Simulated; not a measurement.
We consider zinc-blende CuCl, described by r²SCAN0 (plane waves, PAW).

Numerical settings: plane-wave cutoff 520 eV, 8×8×8 k mesh, Fermi–Dirac smearing 0.01 eV, no spin polarisation, scalar-relativistic PAW data made under PBE.

The direct gap at Γ against volume; x = 100 ln(V/19.577 Å³). One gap is withheld.

```
V (Å³/atom)      x  gap (eV)
-----------  -----  --------
18.583       -5.21     3.434
19.229       -1.79     3.381
19.577        0.00     3.356
20.216        3.21     3.314
20.709        5.62         ?
```

Problem. Fit a straight line to the rows shown, give the volume deformation potential and predict the withheld gap.

Solution. Means of the 4 rows: x̄ = -0.948, ȳ = 3.3712 eV. Σ(x − x̄)(y − ȳ) = -0.5282 and Σ(x − x̄)² = 37.061, so the slope is -0.0143 eV per unit of x, and dE_g/d ln V = -1.4 eV. At x = 5.62: 3.3712 + (-0.0143) × (5.62 − (-0.948)) = 3.277 eV. The run gives 3.286 eV, 0.009 eV above the line, as the curve bends the same way over all rows.

Measured, for comparison: band gap 3.39 eV (2 K, zero-point motion not removed; as tabulated in arXiv:1206.3780).

The program is a quantum-chemistry and plane-wave code.
